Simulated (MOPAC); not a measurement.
# RM1 run of C4H10O (tert-butanol)

Aim: the adiabatic ionisation energy of C4H10O (tert-butanol) at RM1, from 2 runs. 

The results are computed with MOPAC 23.2.5.

5 further runs of the same task are left out: 5 set aside as unsound or not needed.

**Experimental background.**

CRC Handbook of Chemistry and Physics quotes, for the gas at 298.15 K: heat of formation -74.7 kcal/mol.

The runs below are set against these values where they give the same quantity.

### Step 1. The system as given

The species is C4H10O (15 atoms), meant as a singlet with charge 0. As SMILES, `CC(C)(C)O`. All atoms were displaced at random from a relaxed shape. The run starts from this shape.

Bond lengths: C1–C2 1.537 Å, C2–C3 1.513 Å, C2–C4 1.537 Å, C2–O5 1.434 Å, C1–H6 1.085 Å, C1–H7 1.097 Å, C1–H8 1.089 Å, C3–H9 1.069 Å, C3–H10 1.095 Å, C3–H11 1.091 Å, C4–H12 1.060 Å, C4–H13 1.115 Å, C4–H14 1.067 Å, O5–H15 0.969 Å. Some angles: C1–C2–C3 110.6°, C1–C2–C4 109.4°, C1–C2–O5 109.3°, C3–C2–C4 111.1°, C3–C2–O5 106.3°, C4–C2–O5 110.2°, C2–C1–H6 109.5°, C2–C1–H7 111.3°, C2–C1–H8 110.6°, C2–C3–H9 110.1°.

### Step 2. A structure relaxation at RM1

mol.mop reads:

```
GNORM=0.02 CYCLES=300 EF MULLIK GRADIENTS DISP RM1 AUX(PRECISION=6) THREADS=1
job C4H10O

C     -1.269792 1     0.485351 1     0.512491 1
C      0.138898 1     0.202345 1    -0.033370 1
C      1.021135 1    -0.383246 1     1.048028 1
C      0.037431 1    -0.746689 1    -1.237796 1
O      0.751238 1     1.437328 1    -0.426823 1
H     -1.205666 1     1.196045 1     1.329894 1
H     -1.915605 1     0.921898 1    -0.259843 1
H     -1.732336 1    -0.432200 1     0.873409 1
H      1.115488 1     0.306833 1     1.859075 1
H      2.026050 1    -0.555486 1     0.649044 1
H      0.637993 1    -1.334296 1     1.420919 1
H     -0.369280 1    -1.680210 1    -0.941717 1
H      1.058204 1    -0.903734 1    -1.657121 1
H     -0.555237 1    -0.323278 1    -2.018034 1
H      0.214194 1     1.863691 1    -1.111684 1
```

Run with:

```sh
mopac mol.mop
```

mol.out, shortened:

```text
MOPAC v23.2.5
RM1 CALCULATION RESULTS
[...]
 *  GNORM      - EXIT WHEN GRADIENT NORM DROPS BELOW 0.020
[...]
           Empirical Formula: C4 H10 O  =    15 atoms
      MOLECULAR POINT GROUP   :   C1
[...]
 CYCLE:     1 TIME:   0.004 TIME LEFT:  2.00D  GRAD.:    88.916 HEAT: -72.18235
[...]
 CYCLE:    68 TIME:   0.000 TIME LEFT:  2.00D  GRAD.:     0.017 HEAT: -75.35133
[...]
     SCF FIELD WAS ACHIEVED
[...]
                              SUM =        -75.35133 KCAL/MOL = FINAL HEAT OF FORMATION
          TOTAL ENERGY            =       -961.20230 EV
          ELECTRONIC ENERGY       =      -3728.91415 EV
          CORE-CORE REPULSION     =       2767.71185 EV
          COSMO AREA              =        122.95 SQUARE ANGSTROMS
          COSMO VOLUME            =        114.42 CUBIC ANGSTROMS
          GRADIENT NORM           =          0.01688          =       0.00436 PER ATOM
          IONIZATION POTENTIAL    =         10.932681 EV
          HOMO LUMO ENERGIES (EV) =        -10.933  3.607
          NO. OF FILLED LEVELS    =         16
          MOLECULAR WEIGHT        =         74.1224         POINT GROUP:  Cs
[...]
                             CARTESIAN COORDINATES
   1    C       -1.268555341     0.493999171     0.509117672
   2    C        0.133838112     0.219916209    -0.045741410
   3    C        1.031508733    -0.373244052     1.044088457
   4    C        0.049270039    -0.732586674    -1.243770407
   5    O        0.756563023     1.416986435    -0.415202319
   6    H       -1.244937203     1.213361665     1.339996838
   7    H       -1.947797928     0.908120834    -0.249474400
   8    H       -1.739955855    -0.422158571     0.889630077
   9    H        1.125172857     0.298473212     1.909305883
  10    H        2.051306013    -0.560525817     0.678775521
  11    H        0.635948474    -1.328943320     1.413401307
  12    H       -0.353104050    -1.712831798    -0.954667166
  13    H        1.036132622    -0.909658842    -1.694424156
[...]
              NET ATOMIC CHARGES AND DIPOLE CONTRIBUTIONS
  ATOM NO.   TYPE          CHARGE      No. of ELECS.   s-Pop       p-Pop
    1          C          -0.233653        4.2337     1.16760     3.06606
    2          C           0.163860        3.8361     1.17916     2.65698
    3          C          -0.184329        4.1843     1.15929     3.02504
    4          C          -0.233725        4.2337     1.16760     3.06612
    5          O          -0.338602        6.3386     1.85199     4.48661
    6          H           0.076847        0.9232     0.92315
    7          H           0.062117        0.9379     0.93788
    8          H           0.071876        0.9281     0.92812
    9          H           0.073350        0.9267     0.92665
   10          H           0.073368        0.9266     0.92663
   11          H           0.062143        0.9379     0.93786
   12          H           0.071899        0.9281     0.92810
[...]
 DIPOLE           X         Y         Z       TOTAL
 POINT-CHG.    -0.708    -0.760    -0.002     1.039
 HYBRID        -0.617    -0.047    -0.433     0.755
 SUM           -1.325    -0.807    -0.435     1.611
[...]
 * JOB ENDED NORMALLY *
[...]
```

Run time: 0.12 s. Hardware: 1 thread of Intel Xeon 6975P-C (Granite Rapids), shared host.

The path in brief:

```tsv
step	energy from the first frame kept (eV)	largest force (eV/Å)
0	0.0000	2.0198
3	-0.1187	0.5382
6	-0.1333	0.3106
9	-0.1356	0.2439
12	-0.1366	0.0805
15	-0.1369	0.0212
18	-0.1371	0.0283
21	-0.1372	0.0224
24	-0.1373	0.0064
27	-0.1373	0.0082
30	-0.1374	0.0059
33	-0.1374	0.0070
36	-0.1374	0.0053
39	-0.1374	0.0026
42	-0.1374	0.0013
45	-0.1374	0.0011
48	-0.1373	0.0120
51	-0.1374	0.0010
54	-0.1374	0.0016
57	-0.1374	0.0013
60	-0.1374	0.0008
63	-0.1374	0.0005
66	-0.1374	0.0003
67	-0.1374	0.0003
```

After the run. Bond lengths: C1–C2 1.533 Å, C2–C3 1.531 Å, C2–C4 1.533 Å, C2–O5 1.399 Å, C1–H6 1.099 Å, C1–H7 1.099 Å, C1–H8 1.098 Å, C3–H9 1.099 Å, C3–H10 1.099 Å, C3–H11 1.098 Å, C4–H12 1.098 Å, C4–H13 1.099 Å, C4–H14 1.099 Å, O5–H15 0.961 Å. Some angles: C1–C2–C3 110.4°, C1–C2–C4 110.1°, C1–C2–O5 110.5°, C3–C2–C4 110.4°, C3–C2–O5 105.0°, C4–C2–O5 110.5°, C2–C1–H6 111.8°, C2–C1–H7 112.5°, C2–C1–H8 111.6°, C2–C3–H9 111.9°.

(Continued in part 2 of 2.)
